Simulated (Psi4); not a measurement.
# CHP (methylidynephosphane), step by step, part 2 of 2

Psi4 1.11. The steps go on from the part before.

## Step 5: The vertical excitations at TD-CAM-B3LYP/6-31G(d) (density fitting, Cartesian functions, save jk yes) (run 4)

chp.inp reads:

```
memory 1600 mb

molecule m {
  C     -0.126603     0.056123    -0.062702
  P      1.145346    -0.511309     0.572832
  H     -1.018041     0.454972    -0.509933
}

set basis 6-31G*
set save_jk true

from psi4.driver.procrouting.response.scf_response import tdscf_excitations
e, wfn = energy("cam-b3lyp", return_wfn=True)
states = tdscf_excitations(wfn, states=6, tda=False)
print_variables()
```

Run with:

```sh
psi4 chp.inp chp.out -n 1
```

chp.out:

```text
Psi4 1.11 release

   => Loading Basis Set <=

    Name: 6-31G*
    Role: ORBITAL
    Keyword: BASIS

         ---------------------------------------------------------
                                   SCF
                              RKS Reference
                        1 Threads,   1525 MiB Core
         ---------------------------------------------------------

  ==> Geometry <==

    Molecular point group: cs
    Full point group: Cs

    Geometry (in Angstrom), charge = 0, multiplicity = 1:

       Center              X                  Y                   Z               Mass
    ------------   -----------------  -----------------  -----------------  -----------------
         C            0.578914164479     0.880220942159     0.000000000000    12.000000000000
         P           -0.262377628051    -0.398827500318     0.000000000000    30.973761998420
         H            1.170691532252     1.776634544799     0.000000000000     1.007825032230

  Running in cs symmetry.

  Rotational constants: A = 6449835.42853  B =      0.67591  C =      0.67591 [cm^-1]
  Rotational constants: A = 193361201681.38052  B =  20263.28685  C =  20263.28473 [MHz]
  Nuclear repulsion =   37.112182333968001

  Charge       = 0
  Multiplicity = 1
  Electrons    = 22
  Nalpha       = 11
  Nbeta        = 11

  ==> Algorithm <==

  SCF Algorithm Type is DF.
  DIIS enabled.
  MOM disabled.
  Fractional occupation disabled.
  Guess Type is SAD.
  Energy threshold   = 1.00e-06
  Density threshold  = 1.00e-06
  Integral threshold = 1.00e-12

  ==> Primary Basis <==

  Basis Set: 6-31G*
    Blend: 6-31G*
    Number of shells: 16
    Number of basis functions: 36
    Number of Cartesian functions: 36
    Spherical Harmonics?: false
    Max angular momentum: 2

  ==> DFT Potential <==

   => LibXC <=

    Version 7.1.2

   => Composite Functional: CAM-B3LYP <=

    CAM-B3LYP Hyb-GGA Exchange-Correlation Functional

    Deriv               =              1
    GGA                 =           TRUE
    Meta                =          FALSE

    Exchange Hybrid     =           TRUE
    MP2 Hybrid          =          FALSE

   => Exchange Functionals <=

    0.3500         Becke 88 [omega = 0.3300]
    0.4600   Short-range recipe for B88 functional - erf [omega = 0.3300]

   => Exact (HF) Exchange <=

    0.4600            HF,LR [omega = 0.3300]
    0.1900               HF

   => Correlation Functionals <=

    0.1900   Vosko, Wilk & Nusair (VWN5)
    0.8100   Lee, Yang & Parr

   => LibXC Density Thresholds  <==

    XC_HYB_GGA_XC_CAM_B3LYP:  1.00E-14

   => Molecular Quadrature <=

    Radial Scheme          =       TREUTLER
    Pruning Scheme         =           NONE
    Nuclear Scheme         =       TREUTLER

    Blocking Scheme        =         OCTREE
    BS radius alpha        =              1
    Pruning alpha          =              1
    Radial Points          =             75
    Spherical Points       =            302
    Total Points           =          64537
    Total Blocks           =            547
    Max Points             =            256
    Max Functions          =             36
    Weights Tolerance      =       1.00E-15

   => Loading Basis Set <=

    Name: (6-31G* AUX)
    Role: JKFIT
    Keyword: DF_BASIS_SCF

  ==> Integral Setup <==

  DFHelper Memory: AOs need 0.008 GiB; user supplied 1.056 GiB.
  SCF_SUBTYPE=INCORE selected. In-core MEM_DF algorithm will be used.
  Using in-core AOs.

  ==> MemDFJK: Density-Fitted J/K Matrices <==

    J tasked:                   Yes
    K tasked:                   Yes
    wK tasked:                  Yes
    Omega:                3.300E-01
    Memory [MiB]:              1081
    Algorithm:                 Core
    Schwarz Cutoff:           1E-12
    Mask sparsity (%):       0.0000
    Fitting Condition:        1E-10

   => Auxiliary Basis Set <=

  Basis Set: (6-31G* AUX)
    Blend: CC-PVDZ-JKFIT
    Number of shells: 69
    Number of basis functions: 236
    Number of Cartesian functions: 236
    Spherical Harmonics?: false
    Max angular momentum: 3

  Cached 100.0% of DFT collocation blocks in 0.062 [GiB].

  Minimum eigenvalue in the overlap matrix is 1.1949371991E-02.
  Reciprocal condition number of the overlap matrix is 2.2295378547E-03.
    Using symmetric orthogonalization.

  ==> Pre-Iterations <==

  SCF Guess: Superposition of Atomic Densities via on-the-fly atomic UHF (no occupation information).

   -------------------------
    Irrep   Nso     Nmo
   -------------------------
     A'        27      27
     A"         9       9
   -------------------------
    Total      36      36
   -------------------------

  ==> Iterations <==

                           Total Energy        Delta E     RMS |[F,P]|

   @DF-RKS iter SAD:  -379.41326886897627   -3.79413e+02   0.00000e+00
   @DF-RKS iter   1:  -379.84159926655195   -4.28330e-01   1.60621e-02 ADIIS/DIIS
   @DF-RKS iter   2:  -379.67508796291037    1.66511e-01   2.32420e-02 ADIIS/DIIS
   @DF-RKS iter   3:  -379.95053203718828   -2.75444e-01   2.47234e-03 ADIIS/DIIS
   @DF-RKS iter   4:  -379.95384802225345   -3.31599e-03   5.62875e-04 ADIIS/DIIS
   @DF-RKS iter   5:  -379.95398729862029   -1.39276e-04   1.27691e-04 ADIIS/DIIS
   @DF-RKS iter   6:  -379.95399517976972   -7.88115e-06   3.36894e-05 DIIS
   @DF-RKS iter   7:  -379.95399572371645   -5.43947e-07   1.52500e-06 DIIS
   @DF-RKS iter   8:  -379.95399572591066   -2.19421e-09   1.57039e-07 DIIS
  Energy and wave function converged.

  ==> Post-Iterations <==

   Electrons on quadrature grid:
      Ntotal   =   22.0000010488 ; deviation = 1.049e-06

    Orbital Energies [Eh]
    ---------------------

    Doubly Occupied:

       1Ap   -77.156890     2Ap   -10.296991     3Ap    -6.632682
       4Ap    -4.794429     1App   -4.794429     5Ap    -4.792116
       6Ap    -0.797687     7Ap    -0.613356     8Ap    -0.419208
       2App   -0.340510     9Ap    -0.340510

    Virtual:

      10Ap     0.006154     3App    0.006154    11Ap     0.140167
      12Ap     0.180362    13Ap     0.305809     4App    0.365010
      14Ap     0.365010    15Ap     0.467164    16Ap     0.658896
       5App    0.658897     6App    0.749961    17Ap     0.749961
      18Ap     0.773797    19Ap     0.793425     7App    0.793427
      20Ap     0.901092    21Ap     1.139117    22Ap     1.347650
       8App    1.784207    23Ap     1.784208     9App    1.970546
      24Ap     1.970549    25Ap     2.699033    26Ap     3.541577
      27Ap     4.210689

    Final Occupation by Irrep:
             Ap   App
    DOCC [     9,    2 ]
    NA   [     9,    2 ]
    NB   [     9,    2 ]

  @DF-RKS Final Energy:  -379.95399572591066

   => Energetics <=

    Nuclear Repulsion Energy =             37.1121823339680006
    One-Electron Energy =                -597.0882854877056616
    Two-Electron Energy =                 201.8721160181737559
    DFT Exchange-Correlation Energy =     -21.8500085903467820
    Empirical Dispersion Energy =           0.0000000000000000
    VV10 Nonlocal Energy =                  0.0000000000000000
    Total Energy =                       -379.9539957259106586

Computation Completed

Properties will be evaluated at   0.000000,   0.000000,   0.000000 [a0]

Properties computed using the SCF density matrix

 Multipole Moments:

 ------------------------------------------------------------------------------------
     Multipole            Electronic (a.u.)      Nuclear  (a.u.)        Total (a.u.)
 ------------------------------------------------------------------------------------

 L = 1.  Multiply by 2.5417464519 to convert [e a0] to [Debye]
 Dipole X            :         -1.1870397            1.3388938            0.1518541
 Dipole Y            :         -1.8031830            2.0324906            0.2293076
 Dipole Z            :          0.0000000            0.0000000            0.0000000
 Magnitude           :                                                    0.2750303

 ------------------------------------------------------------------------------------

	total time  =          1 seconds =       0.02 minutes

******************************************************************************************
**********                               WARNING                                **********
**********       The names of excited state variables changed between 1.5       **********
**********     and 1.6. For a quick solution, remove the symmetry specifier     **********
**********   from the variable name. For full details, see 'Notes on Psivars'   **********
**********                        in the documentation.                         **********
******************************************************************************************

         ---------------------------------------------------------
                         TDSCF excitation energies
         ---------------------------------------------------------

  ==> Options <==

     Residual threshold  : 1.0000e-04
     Initial guess       : denominators
     Reference           : RHF
     Solver type         : RPA (Hamiltonian)

  ==> Requested Excitations <==

      3 singlet states with Ap symmetry
      3 singlet states with App symmetry

  ==> Seeking the lowest 3 singlet states with Ap symmetry

                        Generalized Hamiltonian Solver

  ==> Options <==

    Max number of iterations        = 60
    Eigenvector tolerance           = 1.0000e-04
    Max number of expansion vectors = 600

  => Iterations <=
                              Max[D[value]]     Max[|R|]   # vectors
  HamiltonianSolver iter   1:   3.44339e-01  1.69799e-01     12
  HamiltonianSolver iter   2:   1.08800e-02  2.53262e-01     18
  HamiltonianSolver iter   3:   2.25012e-02  5.81789e-02     24
  HamiltonianSolver iter   4:   6.14272e-04  1.15650e-02     30
  HamiltonianSolver iter   5:   1.35580e-05  2.08571e-03     34
  HamiltonianSolver iter   6:   3.18534e-07  3.69162e-04     36
  HamiltonianSolver iter   7:   9.30824e-09  6.37605e-05     38      Converged

  ==> Seeking the lowest 3 singlet states with App symmetry

                        Generalized Hamiltonian Solver

  ==> Options <==

    Max number of iterations        = 60
    Eigenvector tolerance           = 1.0000e-04
    Max number of expansion vectors = 600

  => Iterations <=
                              Max[D[value]]     Max[|R|]   # vectors
  HamiltonianSolver iter   1:   2.88493e-01  1.57916e-01     12
  HamiltonianSolver iter   2:   6.88300e-03  1.93581e-02     18
  HamiltonianSolver iter   3:   4.20604e-05  1.87383e-03     24
  HamiltonianSolver iter   4:   3.23642e-07  1.94825e-04     28
  HamiltonianSolver iter   5:   4.54858e-13  2.61258e-05     30      Converged

******************************************************************************************
**********                               WARNING                                **********
**********  Length-gauge rotatory strengths are **NOT** gauge-origin invariant  **********
******************************************************************************************

                                    Excitation Energy         Total Energy        Oscillator Strength             Rotatory Strength
     #   Sym: GS->ES (Trans)        au              eV              au          au (length)    au (velocity)    au (length)    au (velocity)
    ---- -------------------- --------------- --------------- --------------- --------------- --------------- --------------- ---------------
     1     Ap->App (1 App)     0.16583         4.51258        -379.78816       0.0000          0.0000          0.0000         -0.0000
     2      Ap->Ap (1 Ap)      0.18089         4.92230        -379.77310       0.0000          0.0000          0.0000         -0.0000
     3     Ap->App (1 App)     0.18089         4.92230        -379.77310       0.0000          0.0000          0.0000         -0.0000
     4      Ap->Ap (1 Ap)      0.28157         7.66184        -379.67243       0.0575          0.0740          0.0000         -0.0000
     5     Ap->App (1 App)     0.28157         7.66185        -379.67243       0.0575          0.0740          0.0000         -0.0000
     6      Ap->Ap (1 Ap)      0.31033         8.44448        -379.64367       0.4529          0.3765          0.0000         -0.0000

Contributing excitations and de-excitations
Only contributions with abs(coeff) > 1.00e-01 will be printed:

Excited State    1 (1 App):   0.16583 au   274.75 nm f = 0.0000
  Sums of squares: Xssq =  1.006058e+00; Yssq =  6.058190e-03; Xssq - Yssq =  1.000000e+00
      9ap  ->   3app     0.708122 (50.144%)
      2app  ->  10ap    -0.708131 (50.145%)

Excited State    2 (1 Ap):   0.18089 au   251.88 nm f = 0.0000
  Sums of squares: Xssq =  1.000888e+00; Yssq =  8.882725e-04; Xssq - Yssq =  1.000000e+00
      9ap  ->  10ap    -0.706648 (49.935%)
      2app  ->   3app     0.706647 (49.935%)

Excited State    3 (1 App):   0.18089 au   251.88 nm f = 0.0000
  Sums of squares: Xssq =  1.000888e+00; Yssq =  8.882648e-04; Xssq - Yssq =  1.000000e+00
      9ap  ->   3app     0.706652 (49.936%)
      2app  ->  10ap     0.706643 (49.934%)

Excited State    4 (1 Ap):   0.28157 au   161.82 nm f = 0.0575
  Sums of squares: Xssq =  1.005525e+00; Yssq =  5.524668e-03; Xssq - Yssq =  1.000000e+00
      7ap  ->  10ap    -0.124205 ( 1.543%)
      8ap  ->  10ap     0.980120 (96.064%)
      9ap  ->  11ap     0.123176 ( 1.517%)

Excited State    5 (1 App):   0.28157 au   161.82 nm f = 0.0575
  Sums of squares: Xssq =  1.005524e+00; Yssq =  5.524362e-03; Xssq - Yssq =  1.000000e+00
      7ap  ->   3app    -0.124206 ( 1.543%)
      8ap  ->   3app     0.980124 (96.064%)
      2app  ->  11ap     0.123179 ( 1.517%)

Excited State    6 (1 Ap):   0.31033 au   146.82 nm f = 0.4529
  Sums of squares: Xssq =  1.061338e+00; Yssq =  6.133806e-02; Xssq - Yssq =  1.000000e+00
      8ap  ->  11ap    -0.323367 (10.457%)
      8ap  ->  15ap    -0.115010 ( 1.323%)
      9ap  ->  10ap     0.678753 (46.071%)
      2app  ->   3app     0.678754 (46.071%)
      9ap  <-  10ap    -0.159682 ( 2.550%)
      2app  <-   3app    -0.159682 ( 2.550%)

******************************************************************************************
**********                               WARNING                                **********
**********       The names of excited state variables changed between 1.5       **********
**********     and 1.6. For a quick solution, remove the symmetry specifier     **********
**********   from the variable name. For full details, see 'Notes on Psivars'   **********
**********                        in the documentation.                         **********
******************************************************************************************

  Variable Map:
  ----------------------------------------------------------------------------
  "CURRENT ENERGY"              =>    -379.953995725911
  "CURRENT REFERENCE ENERGY"    =>    -379.953995725911
  "DD SOLVATION ENERGY"         =>       0.000000000000
  "DFT FUNCTIONAL TOTAL ENERGY" =>    -379.953995725911
  "DFT TOTAL ENERGY"            =>    -379.953995725911
  "DFT VV10 ENERGY"             =>       0.000000000000
  "DFT XC ENERGY"               =>     -21.850008590347
  "GRID ELECTRONS ALPHA"        =>      11.000000524390
  "GRID ELECTRONS BETA"         =>      11.000000524390
  "GRID ELECTRONS TOTAL"        =>      22.000001048781
  "NUCLEAR REPULSION ENERGY"    =>      37.112182333968
  "ONE-ELECTRON ENERGY"         =>    -597.088285487706
  "PCM POLARIZATION ENERGY"     =>       0.000000000000
  "PE ENERGY"                   =>       0.000000000000
  "SCF ITERATION ENERGY"        =>    -379.953995725911
  "SCF ITERATIONS"              =>       8.000000000000
  "SCF TOTAL ENERGY"            =>    -379.953995725911
  "TWO-ELECTRON ENERGY"         =>     201.872116018174
  "XC GRID RADIAL POINTS"       =>      75.000000000000
  "XC GRID SPHERICAL POINTS"    =>     302.000000000000
  "XC GRID TOTAL POINTS"        =>   64537.000000000000

  Array Variable Map:
  ----------------------------------------------------------------------------
  "CURRENT DIPOLE"              =>       0.151854112967 ... 0.000000000000 1 by 3
  "SCF DIPOLE"                  =>       0.151854112967 ... 0.000000000000 1 by 3
  "SCF TOTAL ENERGIES"          =>    -379.413268868976 ... -379.953995725911 1 by 9

    Psi4 run time: 0:00:03.21
```

It took 3.9 s on 1 thread of AMD EPYC 9R05 (Zen 5), shared host; peak memory 0.27 GiB.

The roots found:

```
excited state  energy (eV)  strength  label
            1        4.513    0.0000  App 1
            2        4.922    0.0000   Ap 1
            3        4.922    0.0000  App 1
            4        7.662    0.0575   Ap 1
            5        7.662    0.0575  App 1
            6        8.444    0.4529   Ap 1
```

## Step 6: What came out

This closing draws on all 2 parts.

| quantity | value |
| --- | --- |
| run 1, CAM-B3LYP/6-31G*: total energy at the end | -379.95400 Eh |
| run 1, CAM-B3LYP/6-31G*: dipole moment | 0.70 D |
| run 1, CAM-B3LYP/6-31G*: HOMO energy | -9.27 eV |
| run 1, CAM-B3LYP/6-31G*: LUMO energy | 0.17 eV |
| run 1, CAM-B3LYP/6-31G*: HOMO–LUMO gap | 9.43 eV |
| run 2, CAM-B3LYP/6-31G*: lowest harmonic wavenumber | 762 cm⁻¹ |
| run 2, CAM-B3LYP/6-31G*: highest harmonic wavenumber | 3411 cm⁻¹ |
| run 2, CAM-B3LYP/6-31G*: zero-point energy | 37.8 kJ/mol |
| run 2, CAM-B3LYP/6-31G*: ideal-gas entropy at 600 K (symmetry number 1 as used) | 57.9 cal/(mol K) |
| run 3, SCS-MP2/aug-cc-pVDZ: total energy | -379.38273 Eh |
| run 3, SCS-MP2/aug-cc-pVDZ: HOMO energy (Hartree–Fock orbitals) | -10.50 eV |
| run 3, SCS-MP2/aug-cc-pVDZ: LUMO energy (Hartree–Fock orbitals) | 0.98 eV |
| run 3, SCS-MP2/aug-cc-pVDZ: HOMO–LUMO gap (Hartree–Fock orbitals) | 11.48 eV |
| run 3, SCS-MP2/aug-cc-pVDZ: correlation energy (6 core orbitals frozen) | -252.9 mEh |
| run 4, TD-CAM-B3LYP/6-31G*: ground-state or mean-field energy | -379.95400 Eh |
| run 4, TD-CAM-B3LYP/6-31G*: dipole moment (CAM-B3LYP Kohn–Sham density) | 0.70 D |
| run 4, TD-CAM-B3LYP/6-31G*: HOMO energy (CAM-B3LYP Kohn–Sham orbitals) | -9.27 eV |
| run 4, TD-CAM-B3LYP/6-31G*: LUMO energy (CAM-B3LYP Kohn–Sham orbitals) | 0.17 eV |
| run 4, TD-CAM-B3LYP/6-31G*: HOMO–LUMO gap (CAM-B3LYP Kohn–Sham orbitals) | 9.43 eV |
| run 4, TD-CAM-B3LYP/6-31G*: lowest excitation energy | 4.51 eV |

**Reading.** The optimisation (run 1, CAM-B3LYP/6-31G*) took 3 steps and changed the energy by -0.015 eV. All 4 modes (run 2, CAM-B3LYP/6-31G*) are real, so the shape is a minimum at this level. At CAM-B3LYP/6-31G*: The measured dipole moment is 0.39 D (NIST CCCBDB); the computed value is 0.31 D (79 %) too high. The brightest of the 6 transitions from the ground state lies at 8.44 eV (147 nm, f = 0.453); the lowest, at 4.51 eV, has f = 0.000.
